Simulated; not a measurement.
# C4H5F: one molecule under many settings

How do the results and run time of C4H5F respond when the settings are drawn wide?

Program: an electronic-structure code, Gaussian basis. Level of theory: the settings change from run to run. These are calculated values, not measurements.

## Step 1: The geometry

The geometry comes from an earlier relaxation with PBE0-D4 in a triple-zeta def2 set; it is a stationary point, not always the lowest conformer.

10 atoms, charge 0, spin multiplicity 1.

Atoms are counted from 1 here; the program's logs count them from 0.

Bond lengths: C1–C2 1.332 Å, C1–H6 1.085 Å, C1–H7 1.083 Å, C2–C3 1.445 Å, C2–H8 1.088 Å, C3–C4 1.327 Å, C3–H9 1.086 Å, C4–F5 1.334 Å, C4–H10 1.085 Å. Angles: C2–C1–H6 121.4°, C2–C1–H7 121.4°, H6–C1–H7 117.2°, C1–C2–C3 124.3°, C1–C2–H8 119.2°, C3–C2–H8 116.5°, C2–C3–C4 122.3°, C2–C3–H9 118.9°, C4–C3–H9 118.8°, C3–C4–F5 122.0°, C3–C4–H10 125.4°, F5–C4–H10 112.5°.

## Step 2: BLYP/def2-TZVPD

Set apart from the defaults: D4 dispersion.

The input, in.yaml:

```yaml
crystal:
  periodic: [false, false, false]
  atoms:
    - {symbol: C, position_ang: [-1.374549, 1.241699, -0.081582]}
    - {symbol: C, position_ang: [-0.153264, 0.719766, 0.021999]}
    - {symbol: C, position_ang: [0.132948, -0.696153, -0.023728]}
    - {symbol: C, position_ang: [1.366287, -1.173118, 0.083745]}
    - {symbol: F, position_ang: [1.624892, -2.480977, 0.041388]}
    - {symbol: H, position_ang: [-2.249184, 0.612703, -0.210008]}
    - {symbol: H, position_ang: [-1.536363, 2.311391, -0.041088]}
    - {symbol: H, position_ang: [0.698590, 1.384066, 0.150059]}
    - {symbol: H, position_ang: [-0.688979, -1.394544, -0.150235]}
    - {symbol: H, position_ang: [2.262725, -0.576034, 0.212451]}
basis:
  gaussian: {orbitals: def2-TZVPD}
hamiltonian: {xc: {name: BLYP}, dispersion: d4}
output: {forces: true}
```

Run with:

```console
dft run in.yaml --threads 2 --pin off --events-out ev --progress --plain --max-ram 22528MiB --backend cpu
```

The program printed (excerpt; [...] marks lines left out):

```text
Functional definition: BLYP
  name "BLYP"
  cite "Becke, Phys. Rev. A 38, 3098 (1988) doi:10.1103/PhysRevA.38.3098"
  cite "Lee, Yang & Parr, Phys. Rev. B 37, 785 (1988) doi:10.1103/PhysRevB.37.785"
[...]
1148 factors; their error is unknown
[...]
mean field -6945.88322828 eV, -255.2565005505 hartree, gradient 4.6e-5 eV, S^2 0.000000; 0 other end points of the search recorded, 0 dependent functions left out
[...]
reference -6945.88362177 eV, -255.2565150111 hartree; 19, 19 occupied and 214, 214 virtual orbitals, 1148 factors
Total energy: -6946.25209601 eV, -255.2700561897 hartree
Atom 0 at    -1.374549     1.241699    -0.081582 Å, force    -0.505437     0.264761    -0.040094 eV/Å
Atom 1 at    -0.153264     0.719766     0.021999 Å, force     0.401881    -0.155738     0.034679 eV/Å
Atom 2 at     0.132948    -0.696153    -0.023728 Å, force    -0.439013     0.186543    -0.037069 eV/Å
Atom 3 at     1.366287    -1.173118     0.083745 Å, force     0.348723     0.657609     0.072768 eV/Å
Atom 4 at     1.624892    -2.480977     0.041388 Å, force     0.258062    -1.143903    -0.034204 eV/Å
Atom 5 at    -2.249184     0.612703    -0.210008 Å, force    -0.160915    -0.078293    -0.021819 eV/Å
Atom 6 at    -1.536363     2.311391    -0.041088 Å, force    -0.059108     0.170732     0.002900 eV/Å
Atom 7 at     0.698590     1.384066     0.150059 Å, force     0.148387     0.102801     0.021274 eV/Å
Atom 8 at    -0.688979    -1.394544    -0.150235 Å, force    -0.154965    -0.105283    -0.021992 eV/Å
Atom 9 at     2.262725    -0.576034     0.212451 Å, force     0.162384     0.100773     0.023556 eV/Å
Dipole moment:    -0.006491     0.216433     0.010939 e Å
```

It took 3.2 s on 2 threads of AMD EPYC 7R13, shared host.

Largest force 1.173 eV/Å, dipole 1.04 D.

## Step 3: CCSD/cc-pVDZ

Set apart from the defaults: charge +1, multiplicity 2, atoms shaken by 0.08 Å.

The input, in.yaml:

```yaml
crystal:
  periodic: [false, false, false]
  atoms:
    - {symbol: C, position_ang: [-1.228886, 1.257407, -0.133962]}
    - {symbol: C, position_ang: [-0.188574, 0.510796, 0.059068]}
    - {symbol: C, position_ang: [0.167276, -0.608033, -0.160778]}
    - {symbol: C, position_ang: [1.320802, -1.284084, 0.127734]}
    - {symbol: F, position_ang: [1.582988, -2.456745, 0.036155]}
    - {symbol: H, position_ang: [-2.207018, 0.643456, -0.188713]}
    - {symbol: H, position_ang: [-1.641402, 2.439535, -0.022272]}
    - {symbol: H, position_ang: [0.785757, 1.388408, 0.056839]}
    - {symbol: H, position_ang: [-0.673504, -1.346017, -0.132008]}
    - {symbol: H, position_ang: [2.424907, -0.632710, 0.150083]}
basis:
  gaussian: {orbitals: cc-pVDZ}
total_charge: 1
magnetization: {spin_polarized: true, initial_magnetization: 1}
hamiltonian: {xc: {name: HF}}
correlation: {method: ccsd}
```

Same command.

The program printed (excerpt; [...] marks lines left out):

```text
Functional definition: HF
  name "HF"
  cite "Fock, Z. Phys. 61, 126 (1930) doi:10.1007/BF01340294"
  parent pbe
[...]
870 factors; integrals over basis functions are off by at most 1.5e-3 eV
[...]
mean field -6893.45064533 eV, -253.3296386674 hartree, gradient 2.7e-6 eV, S^2 0.845901; 1 other end points of the search recorded, 0 dependent functions left out
determinant -6893.45064533 eV, -253.3296386674 hartree, with singles and doubles -6913.11277669 eV, -254.0522086671 hartree
determinant -6890.45399047 eV, -253.2195136324 hartree, with singles and doubles -6910.82142260 eV, -253.9680029574 hartree
5 core orbitals not correlated: weight in the atoms' cores, before any rotation towards them, 1.000 or more for the frozen orbitals, at most 0.000 for the correlated occupied ones
reference -6893.45064533 eV, -253.3296386674 hartree; 14, 13 occupied and 76, 77 virtual orbitals, 870 factors
second order -18.33268079 eV of doubles, -0.00000000 eV of singles
cycle   1  -19.66283360 eV  change   -7.0e-4 eV  update   2.0e-3
[...]
cycle   9  -19.66357762 eV  change    1.8e-5 eV  update   2.3e-5
Total energy: -6913.11422296 eV, -254.0522618165 hartree
```

It took 19 s on 2 threads of AMD EPYC 7R13, shared host; peak memory 0.87 GiB.

⟨S²⟩ 0.846, T1 0.020.

## Step 4: B2GP-PLYP/cc-pVTZ-DK

Options: charge +1, multiplicity 2, coordinates scaled by 1.25.

The input, in.yaml:

```yaml
crystal:
  periodic: [false, false, false]
  atoms:
    - {symbol: C, position_ang: [-1.718186, 1.552123, -0.101978]}
    - {symbol: C, position_ang: [-0.191581, 0.899708, 0.027499]}
    - {symbol: C, position_ang: [0.166185, -0.870191, -0.029660]}
    - {symbol: C, position_ang: [1.707858, -1.466397, 0.104681]}
    - {symbol: F, position_ang: [2.031115, -3.101221, 0.051735]}
    - {symbol: H, position_ang: [-2.811481, 0.765879, -0.262510]}
    - {symbol: H, position_ang: [-1.920454, 2.889238, -0.051360]}
    - {symbol: H, position_ang: [0.873238, 1.730082, 0.187574]}
    - {symbol: H, position_ang: [-0.861224, -1.743180, -0.187794]}
    - {symbol: H, position_ang: [2.828406, -0.720042, 0.265563]}
basis:
  gaussian: {orbitals: cc-pVTZ-DK}
total_charge: 1
magnetization: {spin_polarized: true, initial_magnetization: 1}
hamiltonian: {xc: {name: B2GP-PLYP}}
output: {forces: true}
```

Launched as before.

The program printed (excerpt; [...] marks lines left out):

```text
Functional definition: B2GP-PLYP
  name "B2GP-PLYP"
  cite "Karton, Tarnopolsky, Lamère, Schatz & Martin, J. Phys. Chem. A 112, 12868 (2008) doi:10.1021/jp801805p"
  cite "Becke, Phys. Rev. A 38, 3098 (1988) doi:10.1103/PhysRevA.38.3098"
  cite "Lee, Yang & Parr, Phys. Rev. B 37, 785 (1988) doi:10.1103/PhysRevB.37.785"
[...]
1283 factors; integrals over basis functions are off by at most 1.1e-3 eV
[...]
mean field -6914.89835045 eV, -254.1178272928 hartree, gradient 5.4e-6 eV, S^2 1.123215; 4 other end points of the search recorded, 0 dependent functions left out
5 core orbitals not correlated: weight in the atoms' cores, before any rotation towards them, 1.000 or more for the frozen orbitals, at most 0.000 for the correlated occupied ones
reference -6914.89847328 eV, -254.1178318065 hartree; 14, 13 occupied and 201, 202 virtual orbitals, 1283 factors
[...]
Relativity: scalar
Atom 0 at    -1.718186     1.552123    -0.101978 Å, force     1.217928    -1.394304     0.056566 eV/Å
Atom 1 at    -0.191581     0.899708     0.027499 Å, force    -0.229836    -0.863759    -0.070944 eV/Å
Atom 2 at     0.166185    -0.870191    -0.029660 Å, force     0.776631     1.008607     0.139760 eV/Å
Atom 3 at     1.707858    -1.466397     0.104681 Å, force    -1.308074    -0.628677    -0.175267 eV/Å
Atom 4 at     2.031115    -3.101221     0.051735 Å, force    -1.719211     6.977173     0.189019 eV/Å
Atom 5 at    -2.811481     0.765879    -0.262510 Å, force     4.030430     2.702190     0.581061 eV/Å
Atom 6 at    -1.920454     2.889238    -0.051360 Å, force     1.069126    -4.769299    -0.143045 eV/Å
Atom 7 at     0.873238     1.730082     0.187574 Å, force    -3.757917    -3.108477    -0.574698 eV/Å
Atom 8 at    -0.861224    -1.743180    -0.187794 Å, force     3.766442     2.915045     0.564365 eV/Å
Atom 9 at     2.828406    -0.720042     0.265563 Å, force    -3.845519    -2.838499    -0.566817 eV/Å
Dipole moment:    -0.301607     0.815441     0.011277 e Å
```

Wall time 56 s (2 threads of AMD EPYC 7R13, shared host); peak memory 1.1 GiB.

Largest force 7.188 eV/Å, ⟨S²⟩ 1.123. The spin excess of 0.37 shows a contaminated determinant.

## Step 5: PBE/pcseg-2

Set apart from the defaults: high accuracy, the search for lower states set to off.

The input, in.yaml:

```yaml
crystal:
  periodic: [false, false, false]
  atoms:
    - {symbol: C, position_ang: [-1.374549, 1.241699, -0.081582]}
    - {symbol: C, position_ang: [-0.153264, 0.719766, 0.021999]}
    - {symbol: C, position_ang: [0.132948, -0.696153, -0.023728]}
    - {symbol: C, position_ang: [1.366287, -1.173118, 0.083745]}
    - {symbol: F, position_ang: [1.624892, -2.480977, 0.041388]}
    - {symbol: H, position_ang: [-2.249184, 0.612703, -0.210008]}
    - {symbol: H, position_ang: [-1.536363, 2.311391, -0.041088]}
    - {symbol: H, position_ang: [0.698590, 1.384066, 0.150059]}
    - {symbol: H, position_ang: [-0.688979, -1.394544, -0.150235]}
    - {symbol: H, position_ang: [2.262725, -0.576034, 0.212451]}
basis:
  gaussian: {orbitals: pcseg-2}
hamiltonian: {xc: {name: PBE}}
accuracy: high
scf: {lower_state_search: off}
output: {forces: true}
```

Launched as before.

The program printed (excerpt; [...] marks lines left out):

```text
Functional definition: PBE
  name "PBE"
  cite "Perdew, Burke & Ernzerhof, Phys. Rev. Lett. 77, 3865 (1996) doi:10.1103/PhysRevLett.77.3865"
  parent pbe
[...]
4029 factors; integrals over basis functions are off by at most 2.8e-8 eV
[...]
mean field -6939.66962251 eV, -255.0281547502 hartree, gradient 3.3e-8 eV, S^2 0.000000; 0 other end points of the search recorded, 0 dependent functions left out
[...]
reference -6939.66962676 eV, -255.0281549064 hartree; 19, 19 occupied and 201, 201 virtual orbitals, 4029 factors
Total energy: -6939.66962676 eV, -255.0281549064 hartree
Atom 0 at    -1.374549     1.241699    -0.081582 Å, force    -0.412499     0.216342    -0.032687 eV/Å
Atom 1 at    -0.153264     0.719766     0.021999 Å, force     0.349967    -0.289260     0.021835 eV/Å
Atom 2 at     0.132948    -0.696153    -0.023728 Å, force    -0.414881     0.324159    -0.027024 eV/Å
Atom 3 at     1.366287    -1.173118     0.083745 Å, force     0.329598     0.244562     0.048533 eV/Å
Atom 4 at     1.624892    -2.480977     0.041388 Å, force     0.179251    -0.737061    -0.020851 eV/Å
Atom 5 at    -2.249184     0.612703    -0.210008 Å, force    -0.190872    -0.114453    -0.027008 eV/Å
Atom 6 at    -1.536363     2.311391    -0.041088 Å, force    -0.055209     0.218973     0.005938 eV/Å
Atom 7 at     0.698590     1.384066     0.150059 Å, force     0.189826     0.135914     0.027552 eV/Å
Atom 8 at    -0.688979    -1.394544    -0.150235 Å, force    -0.187684    -0.138995    -0.027343 eV/Å
Atom 9 at     2.262725    -0.576034     0.212451 Å, force     0.212503     0.139818     0.031055 eV/Å
Dipole moment:     0.004232     0.212281     0.011875 e Å
Checks for a lower state left out: stability, starts, cluster_reference, orbital_swaps, neighbouring_geometries, increment
```

It took 15 s on 2 threads of AMD EPYC 7R13, shared host; peak memory 1 GiB.

Largest force 0.759 eV/Å, dipole 1.02 D.

## Step 6: revPBE0/def2-TZVPD

This run has a grid of angular degree 11, D3(BJ) with three-body dispersion.

Edit in.yaml of step 5 so:

```diff
@@ -14,6 +14,4 @@
 basis:
-  gaussian: {orbitals: pcseg-2}
-hamiltonian: {xc: {name: PBE}}
-accuracy: high
-scf: {lower_state_search: off}
+  gaussian: {orbitals: def2-TZVPD, final_grid: {core_spheres: 5, valence_spheres: 4, degree: 11}}
+hamiltonian: {xc: {name: revPBE0}, dispersion: d3bjatm}
 output: {forces: true}
```

Launched as before.

The program printed (excerpt; [...] marks lines left out):

```text
Functional definition: revPBE0
  name "revPBE0"
  cite "Zhang & Yang, Phys. Rev. Lett. 80, 890 (1998) doi:10.1103/PhysRevLett.80.890"
  cite "Adamo & Barone, J. Chem. Phys. 110, 6158 (1999) doi:10.1063/1.478522"
  cite "Perdew, Burke & Ernzerhof, Phys. Rev. Lett. 77, 3865 (1996) doi:10.1103/PhysRevLett.77.3865"
[...]
1148 factors; their error is unknown
[...]
mean field -6944.75982606 eV, -255.2152162804 hartree, gradient 1.6e-5 eV, S^2 0.000000; 0 other end points of the search recorded, 0 dependent functions left out
[...]
reference -6944.75985810 eV, -255.2152174579 hartree; 19, 19 occupied and 214, 214 virtual orbitals, 1148 factors
Total energy: -6945.15735182 eV, -255.2298250828 hartree
Atom 0 at    -1.374549     1.241699    -0.081582 Å, force    -0.082993     0.050917    -0.006055 eV/Å
Atom 1 at    -0.153264     0.719766     0.021999 Å, force     0.021346    -0.038107    -0.000049 eV/Å
Atom 2 at     0.132948    -0.696153    -0.023728 Å, force    -0.007581    -0.020688    -0.001613 eV/Å
Atom 3 at     1.366287    -1.173118     0.083745 Å, force     0.009295     0.107283     0.006636 eV/Å
Atom 4 at     1.624892    -2.480977     0.041388 Å, force     0.083075    -0.217135    -0.003430 eV/Å
Atom 5 at    -2.249184     0.612703    -0.210008 Å, force     0.002301    -0.023555    -0.001292 eV/Å
Atom 6 at    -1.536363     2.311391    -0.041088 Å, force     0.039380     0.034091     0.006159 eV/Å
Atom 7 at     0.698590     1.384066     0.150059 Å, force     0.014276     0.068012     0.004837 eV/Å
Atom 8 at    -0.688979    -1.394544    -0.150235 Å, force    -0.050144    -0.012110    -0.005548 eV/Å
Atom 9 at     2.262725    -0.576034     0.212451 Å, force    -0.028954     0.051290     0.000356 eV/Å
Dipole moment:    -0.016097     0.238713     0.011106 e Å
```

It took 3.5 s on 2 threads of AMD EPYC 7R13, shared host; peak memory 0.59 GiB.

Largest force 0.233 eV/Å, dipole 1.15 D.

(Part 1 of 2 ends here.)
